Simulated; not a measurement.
According to r²SCAN (plane waves, PAW), CsCl in the CsCl type structure (Pm-3m) relaxes to a = 4.140 Å. Cs has 8 nearest neighbours from 3.59 Å (cubic); Cl has 8 nearest neighbours from 3.59 Å (cubic). Its formation energy from the elements is -212 kJ/mol-atom, with no fitted shifts.

The Kohn–Sham gap is 5.91 eV (direct). The valence maximum lies at Γ and the conduction minimum at Γ.

The bulk modulus is 18.3 GPa.

Measured, for comparison: B₀ (GPa) 18.2 [room temperature; as given in arXiv:1605.08080] against 18.3; ΔH_f (eV/atom) -2.29 [room temperature; 298 K; as given in McBride, Gordon, Reno, NASA TM-4513 (1993)] against -2.19. The calculation is for a static lattice.

The r²SCAN relaxation kept the symmetry of its start. The references are the lowest solids computed at this level, not always the standard phases (solids in place of the gases). Spin–orbit coupling is left out wherever it is not named.

Potentials: the later of the program's two PAW sets.
